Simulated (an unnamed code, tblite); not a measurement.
# The cluster Ti3H+: spin-state energies by level, part 2 of 3

Aim: set other spin states of the cluster Ti3H+ against its singlet, on many levels of theory.

unnamed code, Gaussian basis; as each input shows. Earlier steps stand in the parts before.

### Step 18. Relaxing the quintet

in.yaml

```yaml
crystal:
  periodic: [false, false, false]
  atoms:
    - {symbol: Ti, position_ang: [0.331674, 1.030337, 0.671175]}
    - {symbol: Ti, position_ang: [-1.376698, 0.738626, -0.921809]}
    - {symbol: Ti, position_ang: [-0.068416, -1.171445, -0.495383]}
    - {symbol: H, position_ang: [1.113450, -0.597518, 0.746027]}
basis:
  gaussian: {orbitals: def2-TZVP}
total_charge: 1
magnetization: {spin_polarized: true, initial_magnetization: 4}
hamiltonian: {xc: r2scan, dispersion: d4}
scf: {lower_state_search: "off"}
output: {orbitals: {seedname: orbitals}}
relax: {f_tol: 0.02, max_steps: 100}
```

Run with:

```bash
$ dft run in.yaml --threads 4 --pin off --events-out ev --progress --plain --max-ram 3916MiB
```

What it wrote:

```text
Functional definition: r2SCAN
  name "r2SCAN"
  cite "Furness, Kaplan, Ning, Perdew & Sun, J. Phys. Chem. Lett. 11, 8208 (2020) doi:10.1021/acs.jpclett.0c02405"
  cite "Furness, Kaplan, Ning, Perdew & Sun, J. Phys. Chem. Lett. 11, 9248 (2020) doi:10.1021/acs.jpclett.0c03077"
  parent r2scan
  parameter k0 = 0.174
  parameter k1 = 0.065
  parameter a1 = 4.9479
  exchange = r2scan_x(k0 = k0, k1 = k1, a1 = a1)
  correlation = r2scan_c
these checks for a lower state are left out or cut short: stability, starts, cluster_reference, orbital_swaps, neighbouring_geometries, increment
1283 factors; their error is unknown
mean field evaluation 1: about -69325.4768 eV, gradient 7.0e1 eV
mean field evaluation 2: about -69177.2637 eV, gradient 1.6e2 eV
mean field evaluation 4: about -69205.8139 eV, gradient 1.9e2 eV
mean field evaluation 8: about -69348.1674 eV, gradient 3.8e0 eV
mean field evaluation 16: about -69348.3012 eV, gradient 1.2e-1 eV
mean field evaluation 32: about -69348.2902 eV, gradient 1.3e-3 eV
mean field -69348.29015191 eV, -2548.5026571232 hartree, gradient 2.8e-6 eV, S^2 6.244831; 0 other end points of the search recorded, 0 dependent functions left out
the calculation of the forces begins
reference -69348.29017921 eV, -2548.5026581264 hartree; 35, 31 occupied and 106, 110 virtual orbitals, 1283 factors
relax step   1: F+E_penalty+E_count = -69348.30973428 eV  Δ(F+E_penalty+E_count) = +0.000e0 eV  max|allowed force component| = 3.061e-1 eV/Å  Δτ_max = 0.0000 Å  (60 SCF iters, accepted)
these checks for a lower state are left out or cut short: stability, starts, cluster_reference, orbital_swaps, neighbouring_geometries, increment
1283 factors; their error is unknown
mean field -69348.30312079 eV, -2548.5031337209 hartree, gradient 2.4e-6 eV, S^2 6.283642; 0 other end points of the search recorded, 0 dependent functions left out
the calculation of the forces begins
reference -69348.30314795 eV, -2548.5031347190 hartree; 35, 31 occupied and 106, 110 virtual orbitals, 1283 factors
relax step   2: F+E_penalty+E_count = -69348.32258558 eV  Δ(F+E_penalty+E_count) = -1.285e-2 eV  max|allowed force component| = 4.586e-2 eV/Å  Δτ_max = 0.0387 Å  (44 SCF iters, accepted)
these checks for a lower state are left out or cut short: stability, starts, cluster_reference, orbital_swaps, neighbouring_geometries, increment
1283 factors; their error is unknown
mean field -69348.30402160 eV, -2548.5031668251 hartree, gradient 6.5e-6 eV, S^2 6.303719; 0 other end points of the search recorded, 0 dependent functions left out
the calculation of the forces begins
reference -69348.30404875 eV, -2548.5031678228 hartree; 35, 31 occupied and 106, 110 virtual orbitals, 1283 factors
relax step   3: F+E_penalty+E_count = -69348.32346201 eV  Δ(F+E_penalty+E_count) = -8.764e-4 eV  max|allowed force component| = 4.174e-2 eV/Å  Δτ_max = 0.0094 Å  (41 SCF iters, accepted)
these checks for a lower state are left out or cut short: stability, starts, cluster_reference, orbital_swaps, neighbouring_geometries, increment
1283 factors; their error is unknown
mean field evaluation 64: about -69348.3044 eV, gradient 2.7e-6 eV
mean field -69348.30437521 eV, -2548.5031798198 hartree, gradient 2.7e-6 eV, S^2 6.326233; 0 other end points of the search recorded, 0 dependent functions left out
the calculation of the forces begins
reference -69348.30440237 eV, -2548.5031808181 hartree; 35, 31 occupied and 106, 110 virtual orbitals, 1283 factors
relax step   4: F+E_penalty+E_count = -69348.32379831 eV  Δ(F+E_penalty+E_count) = -3.363e-4 eV  max|allowed force component| = 1.052e-2 eV/Å  Δτ_max = 0.0111 Å  (48 SCF iters, accepted)
these checks for a lower state are left out or cut short: stability, starts, cluster_reference, orbital_swaps, neighbouring_geometries, increment
1283 factors; their error is unknown
mean field -69348.30438084 eV, -2548.5031800270 hartree, gradient 2.7e-6 eV, S^2 6.326278; 0 other end points of the search recorded, 0 dependent functions left out
the calculation of the forces begins
reference -69348.30440801 eV, -2548.5031810253 hartree; 35, 31 occupied and 106, 110 virtual orbitals, 1283 factors
relax step   5: F+E_penalty+E_count = -69348.32380666 eV  Δ(F+E_penalty+E_count) = -8.351e-6 eV  max|allowed force component| = 4.112e-3 eV/Å  Δτ_max = 0.0011 Å  (39 SCF iters, accepted)
these checks for a lower state are left out or cut short: stability, starts, cluster_reference, orbital_swaps, neighbouring_geometries, increment
1283 factors; their error is unknown
mean field -69348.30438624 eV, -2548.5031802252 hartree, gradient 5.5e-6 eV, S^2 6.326166; 0 other end points of the search recorded, 0 dependent functions left out
the calculation of the forces begins
reference -69348.30441340 eV, -2548.5031812235 hartree; 35, 31 occupied and 106, 110 virtual orbitals, 1283 factors
relax step   6: F+E_penalty+E_count = -69348.32381104 eV  Δ(F+E_penalty+E_count) = -4.377e-6 eV  max|allowed force component| = 3.535e-3 eV/Å  Δτ_max = 0.0004 Å  (31 SCF iters, accepted)
these checks for a lower state are left out or cut short: stability, starts, cluster_reference, orbital_swaps, neighbouring_geometries, increment
1283 factors; their error is unknown
mean field -69348.30443370 eV, -2548.5031819696 hartree, gradient 9.4e-6 eV, S^2 6.326127; 0 other end points of the search recorded, 0 dependent functions left out
the calculation of the forces begins
reference -69348.30446087 eV, -2548.5031829678 hartree; 35, 31 occupied and 106, 110 virtual orbitals, 1283 factors
relax step   7: F+E_penalty+E_count = -69348.32385454 eV  Δ(F+E_penalty+E_count) = -4.350e-5 eV  max|allowed force component| = 1.956e-2 eV/Å  Δτ_max = 0.0025 Å  (39 SCF iters, accepted)
these checks for a lower state are left out or cut short: stability, starts, cluster_reference, orbital_swaps, neighbouring_geometries, increment
1283 factors; their error is unknown
mean field evaluation 96: about -69348.3047 eV, gradient 3.9e-6 eV
mean field -69348.30472827 eV, -2548.5031927945 hartree, gradient 3.9e-6 eV, S^2 6.327562; 0 other end points of the search recorded, 0 dependent functions left out
the calculation of the forces begins
reference -69348.30475544 eV, -2548.5031937930 hartree; 35, 31 occupied and 106, 110 virtual orbitals, 1283 factors
relax step   8: F+E_penalty+E_count = -69348.32414246 eV  Δ(F+E_penalty+E_count) = -2.879e-4 eV  max|allowed force component| = 5.112e-2 eV/Å  Δτ_max = 0.0054 Å  (46 SCF iters, accepted)
these checks for a lower state are left out or cut short: stability, starts, cluster_reference, orbital_swaps, neighbouring_geometries, increment
1283 factors; their error is unknown
mean field -69348.30598434 eV, -2548.5032389543 hartree, gradient 3.9e-6 eV, S^2 6.335876; 0 other end points of the search recorded, 0 dependent functions left out
the calculation of the forces begins
reference -69348.30601155 eV, -2548.5032399543 hartree; 35, 31 occupied and 106, 110 virtual orbitals, 1283 factors
relax step   9: F+E_penalty+E_count = -69348.32538434 eV  Δ(F+E_penalty+E_count) = -1.242e-3 eV  max|allowed force component| = 1.048e-1 eV/Å  Δτ_max = 0.0124 Å  (56 SCF iters, accepted)
these checks for a lower state are left out or cut short: stability, starts, cluster_reference, orbital_swaps, neighbouring_geometries, increment
1283 factors; their error is unknown
mean field -69348.30799162 eV, -2548.5033127207 hartree, gradient 4.0e-6 eV, S^2 6.351296; 0 other end points of the search recorded, 0 dependent functions left out
the calculation of the forces begins
reference -69348.30801888 eV, -2548.5033137224 hartree; 35, 31 occupied and 106, 110 virtual orbitals, 1283 factors
relax step  10: F+E_penalty+E_count = -69348.32738343 eV  Δ(F+E_penalty+E_count) = -1.999e-3 eV  max|allowed force component| = 1.252e-1 eV/Å  Δτ_max = 0.0136 Å  (46 SCF iters, accepted)
these checks for a lower state are left out or cut short: stability, starts, cluster_reference, orbital_swaps, neighbouring_geometries, increment
1283 factors; their error is unknown
mean field -69348.27093066 eV, -2548.5019507553 hartree, gradient 2.3e-6 eV, S^2 6.519071; 0 other end points of the search recorded, 0 dependent functions left out
the calculation of the forces begins
reference -69348.27095805 eV, -2548.5019517621 hartree; 35, 31 occupied and 106, 110 virtual orbitals, 1283 factors
relax step  11: F+E_penalty+E_count = -69348.29034746 eV  Δ(F+E_penalty+E_count) = +3.704e-2 eV  max|allowed force component| = 3.948e-1 eV/Å  Δτ_max = 0.1153 Å  (63 SCF iters, rejected (line search))
these checks for a lower state are left out or cut short: stability, starts, cluster_reference, orbital_swaps, neighbouring_geometries, increment
1283 factors; their error is unknown
mean field evaluation 128: about -69348.3122 eV, gradient 1.4e0 eV
mean field -69348.31184927 eV, -2548.5034544865 hartree, gradient 6.8e-6 eV, S^2 6.369460; 0 other end points of the search recorded, 0 dependent functions left out
the calculation of the forces begins
reference -69348.31187662 eV, -2548.5034554917 hartree; 35, 31 occupied and 106, 110 virtual orbitals, 1283 factors
relax step  12: F+E_penalty+E_count = -69348.33128282 eV  Δ(F+E_penalty+E_count) = -3.899e-3 eV  max|allowed force component| = 3.442e-2 eV/Å  Δτ_max = 0.0239 Å  (48 SCF iters, accepted)
these checks for a lower state are left out or cut short: stability, starts, cluster_reference, orbital_swaps, neighbouring_geometries, increment
1283 factors; their error is unknown
mean field -69348.31229546 eV, -2548.5034708838 hartree, gradient 2.3e-6 eV, S^2 6.388334; 0 other end points of the search recorded, 0 dependent functions left out
the calculation of the forces begins
reference -69348.31232282 eV, -2548.5034718894 hartree; 35, 31 occupied and 106, 110 virtual orbitals, 1283 factors
relax step  13: F+E_penalty+E_count = -69348.33172947 eV  Δ(F+E_penalty+E_count) = -4.466e-4 eV  max|allowed force component| = 1.556e-2 eV/Å  Δτ_max = 0.0111 Å  (49 SCF iters, accepted)
these checks for a lower state are left out or cut short: stability, starts, cluster_reference, orbital_swaps, neighbouring_geometries, increment
1283 factors; their error is unknown
mean field -69348.31243132 eV, -2548.5034758764 hartree, gradient 3.2e-6 eV, S^2 6.391007; 0 other end points of the search recorded, 0 dependent functions left out
the calculation of the forces begins
reference -69348.31245869 eV, -2548.5034768825 hartree; 35, 31 occupied and 106, 110 virtual orbitals, 1283 factors
relax step  14: F+E_penalty+E_count = -69348.33186279 eV  Δ(F+E_penalty+E_count) = -1.333e-4 eV  max|allowed force component| = 2.295e-2 eV/Å  Δτ_max = 0.0054 Å  (41 SCF iters, accepted)
these checks for a lower state are left out or cut short: stability, starts, cluster_reference, orbital_swaps, neighbouring_geometries, increment
1283 factors; their error is unknown
mean field evaluation 160: about -69348.3136 eV, gradient 1.9e-6 eV
mean field -69348.31364992 eV, -2548.5035206594 hartree, gradient 4.2e-6 eV, S^2 6.393574; 0 other end points of the search recorded, 0 dependent functions left out
the calculation of the forces begins
reference -69348.31367732 eV, -2548.5035216663 hartree; 35, 31 occupied and 106, 110 virtual orbitals, 1283 factors
relax step  15: F+E_penalty+E_count = -69348.33306986 eV  Δ(F+E_penalty+E_count) = -1.207e-3 eV  max|allowed force component| = 6.450e-2 eV/Å  Δτ_max = 0.0395 Å  (48 SCF iters, accepted)
these checks for a lower state are left out or cut short: stability, starts, cluster_reference, orbital_swaps, neighbouring_geometries, increment
1283 factors; their error is unknown
mean field -69348.31699486 eV, -2548.5036435834 hartree, gradient 6.1e-6 eV, S^2 6.369654; 0 other end points of the search recorded, 0 dependent functions left out
the calculation of the forces begins
reference -69348.31702228 eV, -2548.5036445913 hartree; 35, 31 occupied and 106, 110 virtual orbitals, 1283 factors
relax step  16: F+E_penalty+E_count = -69348.33643637 eV  Δ(F+E_penalty+E_count) = -3.367e-3 eV  max|allowed force component| = 5.473e-2 eV/Å  Δτ_max = 0.0389 Å  (47 SCF iters, accepted)
these checks for a lower state are left out or cut short: stability, starts, cluster_reference, orbital_swaps, neighbouring_geometries, increment
1283 factors; their error is unknown
mean field -69348.31911089 eV, -2548.5037213463 hartree, gradient 2.8e-6 eV, S^2 6.355727; 0 other end points of the search recorded, 0 dependent functions left out
the calculation of the forces begins
reference -69348.31913867 eV, -2548.5037223670 hartree; 35, 31 occupied and 106, 110 virtual orbitals, 1283 factors
relax step  17: F+E_penalty+E_count = -69348.33855308 eV  Δ(F+E_penalty+E_count) = -2.117e-3 eV  max|allowed force component| = 3.084e-1 eV/Å  Δτ_max = 0.1211 Å  (62 SCF iters, accepted)
these checks for a lower state are left out or cut short: stability, starts, cluster_reference, orbital_swaps, neighbouring_geometries, increment
1283 factors; their error is unknown
mean field -69348.33362666 eV, -2548.5042547909 hartree, gradient 9.2e-6 eV, S^2 6.315078; 0 other end points of the search recorded, 0 dependent functions left out
the calculation of the forces begins
reference -69348.33365446 eV, -2548.5042558126 hartree; 35, 31 occupied and 106, 110 virtual orbitals, 1283 factors
relax step  18: F+E_penalty+E_count = -69348.35311949 eV  Δ(F+E_penalty+E_count) = -1.457e-2 eV  max|allowed force component| = 2.007e-1 eV/Å  Δτ_max = 0.0364 Å  (47 SCF iters, accepted)
these checks for a lower state are left out or cut short: stability, starts, cluster_reference, orbital_swaps, neighbouring_geometries, increment
1283 factors; their error is unknown
mean field evaluation 192: about -69347.7101 eV, gradient 1.0e1 eV
mean field -69348.34095137 eV, -2548.5045239691 hartree, gradient 2.1e-6 eV, S^2 6.300202; 0 other end points of the search recorded, 0 dependent functions left out
the calculation of the forces begins
reference -69348.34097953 eV, -2548.5045250041 hartree; 35, 31 occupied and 106, 110 virtual orbitals, 1283 factors
relax step  19: F+E_penalty+E_count = -69348.36056605 eV  Δ(F+E_penalty+E_count) = -7.447e-3 eV  max|allowed force component| = 2.962e-1 eV/Å  Δτ_max = 0.1952 Å  (69 SCF iters, accepted)
these checks for a lower state are left out or cut short: stability, starts, cluster_reference, orbital_swaps, neighbouring_geometries, increment
1283 factors; their error is unknown
mean field -69348.34840026 eV, -2548.5047977109 hartree, gradient 3.0e-6 eV, S^2 6.256192; 0 other end points of the search recorded, 0 dependent functions left out
the calculation of the forces begins
reference -69348.34842826 eV, -2548.5047987399 hartree; 35, 31 occupied and 106, 110 virtual orbitals, 1283 factors
relax step  20: F+E_penalty+E_count = -69348.36791122 eV  Δ(F+E_penalty+E_count) = -7.345e-3 eV  max|allowed force component| = 1.067e-1 eV/Å  Δτ_max = 0.1026 Å  (61 SCF iters, accepted)
these checks for a lower state are left out or cut short: stability, starts, cluster_reference, orbital_swaps, neighbouring_geometries, increment
1283 factors; their error is unknown
mean field evaluation 224: about -69348.3523 eV, gradient 1.9e-6 eV
mean field -69348.35226099 eV, -2548.5049395898 hartree, gradient 6.2e-6 eV, S^2 6.264330; 0 other end points of the search recorded, 0 dependent functions left out
the calculation of the forces begins
reference -69348.35228906 eV, -2548.5049406214 hartree; 35, 31 occupied and 106, 110 virtual orbitals, 1283 factors
relax step  21: F+E_penalty+E_count = -69348.37184037 eV  Δ(F+E_penalty+E_count) = -3.929e-3 eV  max|allowed force component| = 1.842e-2 eV/Å  Δτ_max = 0.0379 Å  (47 SCF iters, accepted)
Total energy: -69348.37186844 eV, -2548.5056601505 hartree
Atom 0 at     0.491531     1.064436     0.411949 Å, force    -0.004590    -0.014080    -0.012413 eV/Å
Atom 1 at    -1.461077     0.679029    -0.698656 Å, force     0.013057    -0.006606     0.010888 eV/Å
Atom 2 at     0.131896    -1.094537    -0.668637 Å, force     0.005416     0.018418     0.010152 eV/Å
Atom 3 at     0.837660    -0.648929     0.955354 Å, force    -0.013883     0.002269    -0.008628 eV/Å
Dipole moment:     0.091284    -0.052292    -0.205198 e Å
Checks for a lower state left out: stability, starts, cluster_reference, orbital_swaps, neighbouring_geometries, increment
```

It took 2.4 min on 4 threads of Intel Xeon Platinum 8175M at 2.50GHz, shared host.

Along the way: (the energy doesn't fall at every step)

```
step  energy from step 1 (eV)  largest force component (eV/Å)
   1                   0.0000                          0.3061
   2                  -0.0129                          0.0459
   3                  -0.0137                          0.0417
   4                  -0.0141                          0.0105
   5                  -0.0141                          0.0041
   6                  -0.0141                          0.0035
   7                  -0.0141                          0.0196
   8                  -0.0144                          0.0511
   9                  -0.0157                          0.1048
  10                  -0.0176                          0.1252
  11                   0.0194                          0.3948
  12                  -0.0215                          0.0344
  13                  -0.0220                          0.0156
  14                  -0.0221                          0.0229
  15                  -0.0233                          0.0645
  16                  -0.0267                          0.0547
  17                  -0.0288                          0.3084
  18                  -0.0434                          0.2007
  19                  -0.0508                          0.2962
  20                  -0.0582                          0.1067
  21                  -0.0621                          0.0184
```

The force was under the threshold of 0.02 eV/Å already at step 4, but the program went on to step 21.

Close pairs (by a distance rule), those that changed most:

```
   bond  before (Å)  after (Å)  change (Å)
Ti1–Ti3       2.524      2.441      -0.083
Ti1–Ti2       2.354      2.279      -0.075
Ti2–Ti3       2.354      2.384      +0.030
 Ti1–H4       1.807      1.830      +0.023
 Ti3–H4       1.808      1.826      +0.018
```

### Step 19. Quintet, first pass, PBE0-D4/def2-SVP

in.yaml

```yaml
crystal:
  periodic: [false, false, false]
  atoms:
    - {symbol: Ti, position_ang: [0.491531, 1.064436, 0.411949]}
    - {symbol: Ti, position_ang: [-1.461077, 0.679029, -0.698656]}
    - {symbol: Ti, position_ang: [0.131896, -1.094537, -0.668637]}
    - {symbol: H, position_ang: [0.837660, -0.648929, 0.955354]}
basis:
  gaussian: {orbitals: def2-SVP, initial_orbitals: start.molden}
total_charge: 1
magnetization: {spin_polarized: true, initial_magnetization: 4}
hamiltonian: {xc: pbe0, dispersion: d4}
output: {orbitals: {seedname: orbitals}}
```

Launched as before.

What it wrote, cut to the lines that bear on the results:

```text
Functional definition: PBE0
  name "PBE0"
  cite "Adamo & Barone, J. Chem. Phys. 110, 6158 (1999) doi:10.1063/1.478522"
  cite "Perdew, Burke & Ernzerhof, Phys. Rev. Lett. 77, 3865 (1996) doi:10.1103/PhysRevLett.77.3865"
  parent pbe
[...]
1104 factors; integrals over basis functions are off by at most 1.0e-3 eV
[...]
mean field -69324.33158124 eV, -2547.6221958910 hartree, gradient 8.2e-6 eV, S^2 6.655523; 14 other end points of the search recorded, 0 dependent functions left out
reference -69324.33163062 eV, -2547.6221977057 hartree; 35, 31 occupied and 63, 67 virtual orbitals, 1104 factors
Total energy: -69324.42667841 eV, -2547.6256906473 hartree
```

It took 70 s on 4 threads of Intel Xeon Platinum 8175M at 2.50GHz, shared host.

From the report: HOMO -8.94 eV, LUMO -6.23 eV (over both spins); ⟨S²⟩ 6.656 (pure: 6.00); the next solution that the search met lies 0.002 eV higher. Doubts: spin contamination.

### Step 20. Quintet, GFN1-xTB

Tight binding, by tblite at 300 K electronic temperature and without a spin-polarisation term:

```python
tblite.interface.Calculator('GFN1-xTB', numbers, positions, charge=1, uhf=4).singlepoint()
```

Energy -105.3709 eV.

### Step 21. Quintet, GFN2-xTB

Tight binding, by tblite at 300 K electronic temperature and without a spin-polarisation term:

```python
tblite.interface.Calculator('GFN2-xTB', numbers, positions, charge=1, uhf=4).singlepoint()
```

Energy -124.3431 eV.

### Step 22. Quintet, PBE0-D4/def2-TZVP

Changes to in.yaml since step 19:

```diff
@@ -8,3 +8,3 @@
 basis:
-  gaussian: {orbitals: def2-SVP, initial_orbitals: start.molden}
+  gaussian: {orbitals: def2-TZVP, initial_orbitals: start.molden}
 total_charge: 1
@@ -12,2 +12,3 @@
 hamiltonian: {xc: pbe0, dispersion: d4}
+scf: {omitted_lower_state_checks: [starts]}
 output: {orbitals: {seedname: orbitals}}
```

Launched as before.

What it wrote, cut to the lines that bear on the results:

```text
Functional definition: PBE0
  name "PBE0"
  cite "Adamo & Barone, J. Chem. Phys. 110, 6158 (1999) doi:10.1063/1.478522"
  cite "Perdew, Burke & Ernzerhof, Phys. Rev. Lett. 77, 3865 (1996) doi:10.1103/PhysRevLett.77.3865"
  parent pbe
[...]
1254 factors; integrals over basis functions are off by at most 1.2e-3 eV
[...]
mean field -69333.42894013 eV, -2547.9565176637 hartree, gradient 8.5e-6 eV, S^2 6.657320; 0 other end points of the search recorded, 0 dependent functions left out
reference -69333.42897627 eV, -2547.9565189917 hartree; 35, 31 occupied and 106, 110 virtual orbitals, 1254 factors
Total energy: -69333.52402405 eV, -2547.9600119333 hartree
Checks for a lower state left out: starts
```

It took 15 s on 4 threads of Intel Xeon Platinum 8175M at 2.50GHz, shared host; peak memory 0.59 GiB.

Report: HOMO -9.15 eV, LUMO -6.44 eV (over both spins); ⟨S²⟩ 6.657 (pure: 6.00). Doubts: spin contamination.

[end of part 2 of 3]
